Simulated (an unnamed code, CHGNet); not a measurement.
## Enthalpy of formation of tetradymite Bi₂Se₃: levels of theory against measurement

Reference value: -0.291 ± 0.007 eV/atom (measured, 298 K, copied from a table, unchecked, no zero-point or thermal correction; as tabulated in Wang et al. (2021), doi:10.1038/s41598-021-94550-5).

```csv
level (code),value (eV/atom)
CHGNet-r²SCAN,-0.452
LDA (unnamed code),___
PBE (unnamed code),-0.392
PBEsol (unnamed code),___
PBE-D3(BJ) (unnamed code),-0.402
rVV10 (unnamed code),-0.385
r²SCAN (unnamed code),___
HSE06 (unnamed code),-0.390
PBE0 (unnamed code),-0.395
```

**Question.** Complete the blanks.

**Answer.** 
- LDA (unnamed code), value (eV/atom): -0.366
- PBEsol (unnamed code), value (eV/atom): -0.379
- r²SCAN (unnamed code), value (eV/atom): -0.431

Differences against the reference: CHGNet-r²SCAN -0.161 eV/atom, LDA -0.075 eV/atom, PBE -0.101 eV/atom, PBEsol -0.088 eV/atom, PBE-D3(BJ) -0.111 eV/atom, rVV10 -0.094 eV/atom, r²SCAN -0.140 eV/atom, HSE06 -0.099 eV/atom, PBE0 -0.104 eV/atom.

Once the reference is moved by up to 0.100 eV/atom (a margin picked here for doubts on the reference and the settings, and for temperature and zero-point motion) and values within 0.010 eV/atom count as equal, the nearest can be LDA (-0.075 eV/atom), PBEsol (-0.088 eV/atom), rVV10 (-0.094 eV/atom), HSE06 (-0.099 eV/atom), PBE (-0.101 eV/atom), PBE0 (-0.104 eV/atom) or, just at the edge, PBE-D3(BJ) (-0.111 eV/atom). Of all the levels in the table, CHGNet-r²SCAN (-0.161 eV/atom) lies furthest from the reference.

The reference isn't brought to a static lattice, while the calculations are for one, so the differences are not the levels' errors alone.  Density-functional levels without +SOC have no spin–orbit coupling, which shifts binding energies of heavy elements. LDA: LDA has no dispersion term either, though it tends to give short spacings of layers, chains or molecules. PBE, PBEsol, r²SCAN, HSE06, PBE0: the cell comes from a level without a dispersion term, which matters for the spacing of layers, chains or molecules. HSE06, PBE0: exact exchange on metals is sensitive to the k mesh and can open a false gap. HSE06, PBE0: the run warned that the count of filled bands differs between k points. Values for Bi₂Se₃ are at the level's own relaxed cell; PBE0 at the r²SCAN cell. HSE06's energy of elemental bismuth comes from a single-point run, not a relaxation. The unnamed code's density-functional and Hartree–Fock values are scalar-relativistic unless marked +SOC, with PAW data made under PBE.

Machine-learned potentials (CHGNet-r²SCAN) are trained on DFT data: a solid inside that data is no test of them.

Differences are worked out from the printed values.
